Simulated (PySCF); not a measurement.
PySCF input (M06-L/def2-TZVPD):

```python
from pyscf import gto, scf, dft

mol = gto.M(
    atom='''
    C     0.04971801    0.58373572   -0.00114401
    O     0.07409359   -0.58783396   -0.00094961
    H    -0.89105678    1.20025732    0.01446098
    ''',
    basis='def2-tzvpd',
    charge=0,
    spin=1,
    verbose=4,
)

mf = dft.UKS(mol, xc='m06l').density_fit(auxbasis='def2-universal-jkfit')
mf.grids.level = 4
mf.conv_tol = 1e-9
mf.max_cycle = 100
mf.max_memory = 1500
mf.kernel()
if not mf.converged:
    mf = mf.newton()
    mf.kernel(mf.make_rdm1())
for _ in range(2):
    mo, _, stable, _ = mf.stability(return_status=True)
    if stable:
        break
    mf.kernel(mf.make_rdm1(mo, mf.mo_occ))
mf.analyze()
```

Output:

```
PySCF version 2.14.0

[INPUT] verbose = 4
[INPUT] num. atoms = 3
[INPUT] num. electrons = 15
[INPUT] charge = 0
[INPUT] spin (= nelec alpha-beta = 2S) = 1
[INPUT] symmetry False subgroup None
[INPUT] Mole.unit = angstrom
[INPUT] Symbol           X                Y                Z      unit          X                Y                Z       unit  Magmom
[INPUT]  1 C      0.049718010000   0.583735720000  -0.001144010000 AA    0.093953422358   1.103100639926  -0.002161865584 Bohr   0.0
[INPUT]  2 O      0.074093590000  -0.587833960000  -0.000949610000 AA    0.140016592686  -1.110845191119  -0.001794502825 Bohr   0.0
[INPUT]  3 H     -0.891056780000   1.200257320000   0.014460980000 AA   -1.683853275637   2.268157613804   0.027327291693 Bohr   0.0

nuclear repulsion = 26.5819606956736
number of shells = 32
number of NR pGTOs = 118
number of NR cGTOs = 86
basis = def2-tzvpd
ecp = {}

******** <class 'pyscf.df.df_jk.DFUKS'> ********
method = DFUKS
initial guess = minao
damping factor = 0
level_shift factor = 0
DIIS = <class 'pyscf.scf.diis.CDIIS'>
diis_start_cycle = 1
diis_space = 8
diis_damp = 0
SCF conv_tol = 1e-09
SCF conv_tol_grad = None
SCF max_cycles = 100
direct_scf = False
number electrons alpha = 8  beta = 7
XC library pyscf.dft.libxc version 7.1.2
    S. Lehtola, C. Steigemann, M. J. T. Oliveira, and M. A. L. Marques,  SoftwareX 7, 1–5 (2018)
XC functionals = m06l
    Y. Zhao and D. G. Truhlar,  J. Chem. Phys. 125, 194101 (2006)
    Y. Zhao and D. G. Truhlar,  J. Chem. Phys. 125, 194101 (2006)
    Y. Zhao and D. G. Truhlar,  Theor. Chem. Acc. 120, 215 (2008)
radial grids:
    Treutler-Ahlrichs [JCP 102, 346 (1995); DOI:10.1063/1.469408] (M4) radial grids

becke partition: Becke, JCP 88, 2547 (1988); DOI:10.1063/1.454033
pruning grids: <function nwchem_prune>
grids dens level: 4
symmetrized grids: False
atomic radii adjust function: <function treutler_atomic_radii_adjust>
small_rho_cutoff = 0
Set gradient conv threshold to 3.16228e-05
tot grids = 72576
init E= -114.047294365355
  alpha nocc = 8  HOMO = -0.180631338237188  LUMO = -0.103979598323608
  beta  nocc = 7  HOMO = -0.454130635208479  LUMO = -0.180631338237184

WARN: HOMO -0.180631338237188 >= LUMO -0.180631338237184

cycle= 1 E= -113.809483429566  delta_E= 0.238  |g|= 0.444  |ddm|= 1.07
  alpha nocc = 8  HOMO = -0.109940955009446  LUMO = -0.00989965488461308
[...]
  beta  nocc = 7  HOMO = -0.357921850910273  LUMO = -0.109562329096814
  HOMO = -0.181938394098  LUMO = -0.109562329097  gap/eV = 1.96945
Extra cycle  E= -113.883727189463  delta_E= -4.47e-11  |g|= 7.26e-06  |ddm|= 3.49e-05
converged SCF energy = -113.883727189463  <S^2> = 0.75396013  2S+1 = 2.0039562
uhf_internal: lowest eigs of H = [0.16623604 0.35477832 0.4063597 ]
<class 'pyscf.df.df_jk.DFUKS'> wavefunction is stable in the internal stability analysis
**** SCF Summaries ****
Total Energy =                        -113.883727189463229
Nuclear Repulsion Energy =              26.581960695673558
One-electron Energy =                 -207.349682693204102
Two-electron Energy =                   66.883994808067300
Two-electron Coulomb Energy =           81.179447083899476
DFT Exchange-Correlation Energy =      -14.295452275832178
HOMO-LUMO gap [eV] =                     1.969453043359098
**** MO energy ****
                             alpha | beta                alpha | beta
MO #1   energy= -19.0313441364247  | -19.0229037862998  occ= 1 | 1
MO #2   energy= -10.148973162687   | -10.1404480379231  occ= 1 | 1
MO #3   energy= -1.08299455967461  | -1.06397458487249  occ= 1 | 1
MO #4   energy= -0.585902477553066 | -0.555634252090748 occ= 1 | 1
MO #5   energy= -0.465490138478234 | -0.440660665564671 occ= 1 | 1
MO #6   energy= -0.407713472225554 | -0.399728002983384 occ= 1 | 1
MO #7   energy= -0.403053540897695 | -0.357921850910273 occ= 1 | 1
MO #8   energy= -0.181938394098118 | -0.109562329096814 occ= 1 | 0
MO #9   energy= -0.079960383593555 | -0.0625789809280413 occ= 0 | 0
MO #10  energy= 0.0125582810608051 | 0.0326997255861272 occ= 0 | 0
MO #11  energy= 0.0528108310369726 | 0.0627221781364794 occ= 0 | 0
MO #12  energy= 0.061904671204852  | 0.0753387285681491 occ= 0 | 0
MO #13  energy= 0.0645418552845426 | 0.0842884729982878 occ= 0 | 0
MO #14  energy= 0.110042496654727  | 0.119632608922441  occ= 0 | 0
MO #15  energy= 0.125182203406038  | 0.147211614483332  occ= 0 | 0
MO #16  energy= 0.187453904021957  | 0.193136885707159  occ= 0 | 0
MO #17  energy= 0.200637642332776  | 0.211633793338386  occ= 0 | 0
MO #18  energy= 0.206089022196693  | 0.228323473859583  occ= 0 | 0
MO #19  energy= 0.225100274193969  | 0.247133735907753  occ= 0 | 0
MO #20  energy= 0.263258522484346  | 0.274013464065984  occ= 0 | 0
MO #21  energy= 0.303049383493593  | 0.310188897318007  occ= 0 | 0
MO #22  energy= 0.320327352380061  | 0.332153943044814  occ= 0 | 0
MO #23  energy= 0.325023726037582  | 0.335918663437137  occ= 0 | 0
MO #24  energy= 0.343994685626803  | 0.371647042148562  occ= 0 | 0
MO #25  energy= 0.367143357949358  | 0.377028793637086  occ= 0 | 0
MO #26  energy= 0.376953157607773  | 0.395635861558149  occ= 0 | 0
MO #27  energy= 0.409127250616653  | 0.41897062404777   occ= 0 | 0
MO #28  energy= 0.441598304262861  | 0.445737027509796  occ= 0 | 0
MO #29  energy= 0.495984418520912  | 0.497791929906941  occ= 0 | 0
MO #30  energy= 0.511425568418998  | 0.513807710672251  occ= 0 | 0
MO #31  energy= 0.517272523910336  | 0.523018503904832  occ= 0 | 0
MO #32  energy= 0.551595110777207  | 0.567924304609857  occ= 0 | 0
MO #33  energy= 0.651160743659158  | 0.660465861103887  occ= 0 | 0
MO #34  energy= 0.691838001285198  | 0.700731522928333  occ= 0 | 0
MO #35  energy= 0.769115653451404  | 0.776256617700275  occ= 0 | 0
MO #36  energy= 0.772938251200602  | 0.779878038034447  occ= 0 | 0
MO #37  energy= 0.791459399039972  | 0.808783523055336  occ= 0 | 0
MO #38  energy= 0.82041133107257   | 0.841484283022588  occ= 0 | 0
MO #39  energy= 0.893466825071648  | 0.909726646819468  occ= 0 | 0
MO #40  energy= 0.971277324617807  | 0.986990066048174  occ= 0 | 0
MO #41  energy= 0.976910895673788  | 0.989438136430188  occ= 0 | 0
MO #42  energy= 1.07801193953733   | 1.1021109317672    occ= 0 | 0
MO #43  energy= 1.19789659682754   | 1.20824378675376   occ= 0 | 0
MO #44  energy= 1.53329405869891   | 1.56685558667305   occ= 0 | 0
MO #45  energy= 1.55330160348456   | 1.58330690763018   occ= 0 | 0
MO #46  energy= 1.63974967981703   | 1.65235156880594   occ= 0 | 0
MO #47  energy= 1.66477513204899   | 1.67645533901756   occ= 0 | 0
MO #48  energy= 1.76462428072166   | 1.78435509029947   occ= 0 | 0
MO #49  energy= 1.83060307516649   | 1.84185252605074   occ= 0 | 0
MO #50  energy= 1.91163897277734   | 1.91914416007693   occ= 0 | 0
MO #51  energy= 1.91924686394682   | 1.92508492352258   occ= 0 | 0
MO #52  energy= 1.95611080765665   | 1.96937256912402   occ= 0 | 0
MO #53  energy= 2.2398402769296    | 2.23952744647821   occ= 0 | 0
MO #54  energy= 2.31222524295823   | 2.32358501227586   occ= 0 | 0
MO #55  energy= 2.37238360963813   | 2.36543303532025   occ= 0 | 0
MO #56  energy= 2.5970394197067    | 2.6228645737077    occ= 0 | 0
MO #57  energy= 2.76333031812344   | 2.81944137533447   occ= 0 | 0
MO #58  energy= 2.82119911201768   | 2.83641304993996   occ= 0 | 0
MO #59  energy= 2.82455206875003   | 2.87342084248796   occ= 0 | 0
MO #60  energy= 2.97287548637028   | 3.03342124672682   occ= 0 | 0
MO #61  energy= 3.03252021020866   | 3.08461516199238   occ= 0 | 0
MO #62  energy= 3.0591679710903    | 3.08622263297963   occ= 0 | 0
MO #63  energy= 3.16500306852607   | 3.195377696029     occ= 0 | 0
MO #64  energy= 3.18754318144634   | 3.20628444152946   occ= 0 | 0
MO #65  energy= 3.19458374796921   | 3.25032570537805   occ= 0 | 0
MO #66  energy= 3.25147174368115   | 3.27406802957042   occ= 0 | 0
MO #67  energy= 3.36668639724586   | 3.38492921925166   occ= 0 | 0
MO #68  energy= 3.69092035948548   | 3.71501784066934   occ= 0 | 0
MO #69  energy= 3.77022515178767   | 3.81498527649918   occ= 0 | 0
MO #70  energy= 3.93043593430754   | 3.91171078690544   occ= 0 | 0
MO #71  energy= 4.31617528608773   | 4.28292809647644   occ= 0 | 0
MO #72  energy= 4.44725701315477   | 4.4515970806404    occ= 0 | 0
MO #73  energy= 5.23047284453074   | 5.2655776012514    occ= 0 | 0
MO #74  energy= 5.24171180946346   | 5.27505648031249   occ= 0 | 0
MO #75  energy= 5.61475558704746   | 5.64108520706842   occ= 0 | 0
MO #76  energy= 5.70777837540863   | 5.72520202801163   occ= 0 | 0
MO #77  energy= 6.24357705591191   | 6.25739969536049   occ= 0 | 0
MO #78  energy= 6.32081209431878   | 6.34889884416604   occ= 0 | 0
MO #79  energy= 6.48802315601541   | 6.53298767007984   occ= 0 | 0
MO #80  energy= 6.5163995178881    | 6.53503961899494   occ= 0 | 0
MO #81  energy= 6.52487040987338   | 6.55087221531408   occ= 0 | 0
MO #82  energy= 6.88586463452031   | 6.90458889574827   occ= 0 | 0
MO #83  energy= 6.90145043815747   | 6.93423403830097   occ= 0 | 0
MO #84  energy= 7.25118418844274   | 7.26961940694333   occ= 0 | 0
MO #85  energy= 22.446145158251    | 22.4435286873032   occ= 0 | 0
MO #86  energy= 43.9634690272138   | 43.9628058923187   occ= 0 | 0

To work with the spin densities directly, `use mulliken_meta_spin()` only printing them here.

 ** Mulliken spin pop alpha/beta on meta-lowdin orthogonal AOs **
 ** Mulliken Spin Density (per AO)  **
spin_pop of  0 C 1s       -0.00000
spin_pop of  0 C 2s        0.15600
spin_pop of  0 C 3s        0.00634
spin_pop of  0 C 4s        0.00014
spin_pop of  0 C 5s        0.00005
spin_pop of  0 C 6s       -0.00000
spin_pop of  0 C 2px       0.33343
spin_pop of  0 C 2py       0.08345
spin_pop of  0 C 2pz       0.01752
spin_pop of  0 C 3px       0.00249
spin_pop of  0 C 3py       0.00093
spin_pop of  0 C 3pz       0.00042
spin_pop of  0 C 4px       0.00039
[...]
```

It need not be the lowest isomer of its formula.
